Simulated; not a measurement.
**Data sheet: MgS (DFT)**

MgS:
```xyz
2
Lattice="1.8366 1.0604 2.9983 -1.8366 1.0604 2.9983 0.0000 -2.1207 2.9983" Properties=species:S:1:pos:R:3 pbc="T T T"
Mg     0.0000     0.0000     6.7465
S      0.0000     0.0000     2.2483
```

Space group Fm-3m (No. 225), rock salt; conventional cell a = b = c = 5.194 Å, α = β = γ = 90.00°.

Method: the unnamed program at the HSE06 level (PAW). Structure relaxed to zero pressure with the same functional. Other levels are named where they apply.

**Cell and energy**

| Item | Value |
|---|---|
| Volume per atom | 17.52 Å³ |
| Density | 2.67 g/cm³ |

**Electronic structure**

| Quantity | Result |
|---|---|
| Band gap | 3.81 eV (indirect) |
| Valence-band maximum | at Γ |
| Conduction-band minimum | at F (3 equivalent valleys) |
| Smallest direct gap on the standard path | 4.87 eV |

**Mechanics**

| Item | Value |
|---|---|
| Bulk modulus (Birch–Murnaghan fit) | 80.0 GPa |
| Pressure derivative B′ | 4.0 |

**Charges**

| Quantity | Result |
|---|---|
| Bader charges | Mg +1.70, S -1.70 e |

Measured values beside these (the calculation is for a static lattice, so differences also hold thermal and zero-point effects unless the basis says static lattice):

```tsv
quantity	measured	HSE06	basis and source
a (Å)	5.188	5.194	static lattice; 0 K; corrected for zero-point motion; as given in Tamar Goldzak, Xiao Wang, Hong-Zhou Ye et al., The Journal of Chemical Physics (2022), arXiv:2208.04865
B₀ (GPa)	81.0	80.0	static lattice; 0 K; corrected for zero-point motion; as given in Tamar Goldzak, Xiao Wang, Hong-Zhou Ye et al., The Journal of Chemical Physics (2022), arXiv:2208.04865
```

The cell was relaxed with HSE06 under the symmetry of its start. The hybrid was solved on a coarse mesh, the path and, where they were found, the r²SCAN edge points; its band edges are the extreme levels among these. Point labels and valley counts follow the cell and symmetry of the run, lower than the named group.

Potentials: the later of the program's two PAW sets.
